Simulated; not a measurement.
With PBEsol in a plane-wave PAW code, Ni in the fcc (Cu type) structure (Fm-3m) relaxes to a = 3.463 Å. Ni has 12 nearest neighbours from 2.45 Å (cuboctahedral).

Electronic character: metallic (no gap). The magnetic state found is ferromagnetic. The net moment is 0.63 μB per atom.

The bulk modulus is 231 GPa. The relaxed-ion elastic constants in GPa are C11 = 319, C12 = 186, C44 = 152. The elastic constants imply a Debye temperature near 519 K.

Measured, for comparison: a (Å) 3.508 [static lattice; 0 K; as given in Daniel Mejia-Rodriguez, S. B. Trickey, Physical review. B. (2018), arXiv:1807.09216] against 3.463; B₀ (GPa) 192 [static lattice; 0 K; as given in Daniel Mejia-Rodriguez, S. B. Trickey, Physical review. B. (2018), arXiv:1807.09216] against 231; C11 (GPa) 261 [0 K or low temperature; 0 K; as given in Changle Li, Song Lu, Levente Vitos, Scripta Materialia (2021), arXiv:2102.01972] against 319. The calculation is for a static lattice.

Symmetry was held in the PBEsol relaxation. The final state is ferromagnetic, chosen from 3 collinear starts compared on coarse meshes (ties went to the first, and starts can fall back to one state), not a proven ground state. Textbook magnetic order: ferromagnetic. As this level gives no gap, shear constants depend on the k-mesh and smearing (Fermi–Dirac, 0.1 eV here). On the denser mesh and wider smearing of the elastic run this cell carries a stress of 0.3 GPa.

Potentials: the later of the program's two PAW sets.
